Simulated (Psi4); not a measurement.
# AlCl (aluminium monochloride) at SVWN5/aug-cc-pVTZ

What is the vertical singlet–triplet gap of AlCl (aluminium monochloride) at SVWN5/aug-cc-pVTZ? 

Program for the calculation: Psi4 1.11.

**What is known from experiment.**

For the free AlCl molecule, ultraviolet absorption in laser-ablated gas cooled by helium puts the A¹Π(v′=0) ← X¹Σ⁺(v=0) Q branch of Al³⁵Cl, a peak of overlapping lines, at 38237.4877 ± 0.0005 cm⁻¹ [1]. Laser-induced fluorescence in a cryogenic buffer-gas beam used the same Q transitions, at a nominal wavelength of 261.5 nm [2]. A Dunham fit to the absorption data, which cover only the 0–0 and 1–1 bands, gives a minimum-to-minimum energy Tₑ of 38253.22 ± 0.02 cm⁻¹ [1]. The Q-branch peak lies about 16 cm⁻¹ below this, chiefly because the zero-point energy is smaller in the A state.

For the A state, the fit gives harmonic frequencies ωₑ of 452.54 ± 0.05 cm⁻¹ (Al³⁵Cl) and 447.19 ± 0.05 cm⁻¹ (Al³⁷Cl) [1]; anharmonicity puts the fundamentals about 11 cm⁻¹ lower. The rotational constants Bₑ are 0.24535 ± 0.00002 and 0.23958 ± 0.00002 cm⁻¹, respectively [1]. The equilibrium bond length is reported as 2.1220 Å [1], but Bₑ implies a bond about 0.002 Å longer, so the third decimal is doubtful.

For the a³Π₁ state, two experimental Tₑ values quoted from earlier work are 24593.84 and 24855.46 cm⁻¹ [1]. Their difference is close to the zero-point energy of the triplet state, so the higher value may refer to its v=0 level, counted from the ground-state minimum, rather than to its own minimum. The same two experiments give a³Π₁–a³Π₀ splittings of 65.84 and 62.36 cm⁻¹, and a³Π₂–a³Π₁ splittings of 64.16 and 64.29 cm⁻¹ [1]; the spread is thus much larger for the lower interval.

Sources

[1] "Spectroscopy on the $A^1\Pi \leftarrow X^1\Sigma^+$ Transition of Buffer-Gas Cooled AlCl" (2021, arXiv:2105.01211)
[2] "Low Duty Cycle Pulsed UV Technique for Spectroscopy of Aluminum Monochloride" (2024, arXiv:2406.03483)

This is context; the session makes no direct comparison.

## 1. The system as given

AlCl has 2 atoms, charge 0, and is taken as a singlet. SMILES: `[Al][Cl]`. Geometry: the measured bond length.

Bond lengths: Al1–Cl2 2.130 Å.

## 2. Energy and forces at SVWN5/aug-cc-pVTZ

alcl.in reads:

```
memory 1600 MB

molecule {
  0 1
  Al     0.000000     0.000000     0.000000
  Cl     0.000000     0.000000     2.130113
  symmetry c1
  no_reorient
  no_com
}

set basis aug-cc-pVTZ
set reference rks
set puream true
set e_convergence 1e-09
set d_convergence 1e-08
set scf_type pk
set dft_radial_points 99
set dft_spherical_points 590

result, w = gradient('scf', dft_functional={"name": "SVWN5", "x_functionals": {"LDA_X": {}}, "c_functionals": {"LDA_C_VWN": {}}}, return_wfn=True)
oeprop(w, 'WIBERG_LOWDIN_INDICES', 'QUADRUPOLE', 'LOWDIN_CHARGES')
```

Launch:

```sh
psi4 -i alcl.in -o alcl.out -n 1
```

alcl.out:

```text
[...]
  Running in c1 symmetry.
[...]
  Nuclear repulsion =   54.902328448335837
[...]
  Multiplicity = 1
[...]
  Nalpha       = 15
  Nbeta        = 15
[...]
    Number of basis functions: 100
[...]
   @RKS iter   1:  -700.10811790193145   -2.37895e-01   3.99583e-03 DIIS/ADIIS
[...]
   @RKS iter  10:  -700.18367436445283   -2.50111e-12   1.32272e-09 DIIS
[...]
    Orbital Energies [Eh]
    ---------------------
    Doubly Occupied:
       1A   -100.324583     2A    -55.171571     3A     -9.132028
       4A     -6.986871     5A     -6.985261     6A     -6.985261
       7A     -3.938988     8A     -2.570887     9A     -2.570887
      10A     -2.566344    11A     -0.733930    12A     -0.372260
      13A     -0.297957    14A     -0.297957    15A     -0.226366
[...]
  @RKS Final Energy:  -700.18367436445283
   => Energetics <=
    Nuclear Repulsion Energy =             54.9023284483358367
    One-Electron Energy =               -1081.8101227075921997
    Two-Electron Energy =                 370.9983259194051470
    DFT Exchange-Correlation Energy =     -44.2742060246015257
    Empirical Dispersion Energy =           0.0000000000000000
    VV10 Nonlocal Energy =                  0.0000000000000000
    Total Energy =                       -700.1836743644528269
[...]
  -Total Gradient:
     Atom            X                  Y                   Z
    ------   -----------------  -----------------  -----------------
       1        0.000000000000    -0.000000000000     0.004198277681
       2        0.000000000000     0.000000000000    -0.004194214807
[...]
 Multipole Moments:
 ------------------------------------------------------------------------------------
     Multipole            Electronic (a.u.)      Nuclear  (a.u.)        Total (a.u.)
 ------------------------------------------------------------------------------------
 L = 1.  Multiply by 2.5417464519 to convert [e a0] to [Debye]
 Dipole X            :          0.0000000            0.0000000            0.0000000
 Dipole Y            :          0.0000000            0.0000000            0.0000000
 Dipole Z            :        -69.0192123           68.4306132           -0.5885992
 Magnitude           :                                                    0.5885992
 L = 2.  Multiply by 1.3450342976 to convert [e a0^2] to [Debye ang]
 Quadrupole XX       :        -18.1416525            0.0000000          -18.1416525
 Quadrupole XY       :         -0.0000000            0.0000000           -0.0000000
[...]
```

Wall time 64 s (1 thread of AMD EPYC 7R43 (Zen 3), shared host); peak memory 0.67 GiB.

## 3. The triplet

calc.inp reads:

```
memory 1.6 GB

molecule mol {
  0 3
  Al     0.00000000     0.00000000     0.00000000
  Cl     0.00000000     0.00000000     4.02533018
  units au
  symmetry c1
}

set {
  basis aug-cc-pVTZ
  reference uks
  puream true
  e_convergence 1e-09
  d_convergence 1e-08
  scf_type pk
  dft_radial_points 99
  dft_spherical_points 590
  maxiter 100
}

e_tot, wfn = gradient('scf', dft_functional={"name": "SVWN5", "x_functionals": {"LDA_X": {}}, "c_functionals": {"LDA_C_VWN": {}}}, return_wfn=True)
oeprop(wfn, 'WIBERG_LOWDIN_INDICES', 'MULLIKEN_CHARGES', 'QUADRUPOLE')
```

Launch:

```sh
psi4 -i calc.inp -o calc.out -n 1
```

calc.out:

```text
[...]
  Running in c1 symmetry.
[...]
  Nuclear repulsion =   54.902328533953948
[...]
  Multiplicity = 3
[...]
  Nalpha       = 16
  Nbeta        = 14
[...]
    Number of basis functions: 100
[...]
   @UKS iter   1:  -700.00314759962907   -1.32924e-01   3.73495e-03 ADIIS/DIIS
[...]
   @UKS iter  10:  -700.07258216921252   -1.03455e-11   3.35711e-09 DIIS
[...]
   @S^2 Observed:                2.001480890E+00
[...]
  @UKS Final Energy:  -700.07258216921252
   => Energetics <=
    Nuclear Repulsion Energy =             54.9023285339539484
    One-Electron Energy =               -1081.0396323188074348
    Two-Electron Energy =                 370.3310226904226283
    DFT Exchange-Correlation Energy =     -44.2663010747817438
    Empirical Dispersion Energy =           0.0000000000000000
    VV10 Nonlocal Energy =                  0.0000000000000000
    Total Energy =                       -700.0725821692125237
[...]
  -Total Gradient:
     Atom            X                  Y                   Z
    ------   -----------------  -----------------  -----------------
       1        0.000000000000     0.000000000000    -0.005409765510
       2       -0.000000000000     0.000000000000     0.005413944274
[...]
 Multipole Moments:
 ------------------------------------------------------------------------------------
     Multipole            Electronic (a.u.)      Nuclear  (a.u.)        Total (a.u.)
 ------------------------------------------------------------------------------------
 L = 1.  Multiply by 2.5417464519 to convert [e a0] to [Debye]
 Dipole X            :          0.0000000            0.0000000            0.0000000
 Dipole Y            :         -0.0000000            0.0000000           -0.0000000
 Dipole Z            :         -0.8735034            0.2658241           -0.6076792
 Magnitude           :                                                    0.6076792
 L = 2.  Multiply by 1.3450342976 to convert [e a0^2] to [Debye ang]
 Quadrupole XX       :        -22.0598245            0.0000000          -22.0598245
 Quadrupole XY       :         -1.1943371            0.0000000           -1.1943371
[...]
  Mulliken Charges: (a.u.)
   Center  Symbol    Alpha    Beta     Spin     Total
       1    AL     7.35194  5.50646  1.84548  0.14161
       2    CL     8.64806  8.49354  0.15452 -0.14161
   Total alpha = 16.00000, Total beta = 14.00000, Total charge =  0.00000
  Wiberg Bond Indices using Orthogonal Lowdin Orbitals:
  Total Bond Index:
  Irrep: 1 Size: 2 x 2
                 1                   2
[...]
```

Wall time 53 s (1 thread of AMD EPYC 7R43 (Zen 3), shared host); peak memory 0.67 GiB.

## 4. What came out

At SVWN5/aug-cc-pVTZ:

| quantity | value |
| --- | --- |
| singlet: total energy | -700.18367 Eh |
| singlet: dipole moment | 1.50 D |
| singlet: HOMO energy | -6.16 eV |
| singlet: LUMO energy | -2.51 eV |
| singlet: HOMO–LUMO gap | 3.65 eV |
| singlet: largest force on an atom | 0.216 eV/Å |
| triplet: total energy | -700.07258 Eh |
| triplet: dipole moment | 1.54 D |
| triplet: HOMO energy (highest over α and β) | -3.37 eV |
| triplet: ⟨S²⟩ | 2.001 |
| triplet: largest force on an atom | 0.278 eV/Å |
| vertical energy of the triplet above the singlet | 3.023 eV |

At this shape the triplet lies 3.02 eV (292 kJ/mol) above the singlet.
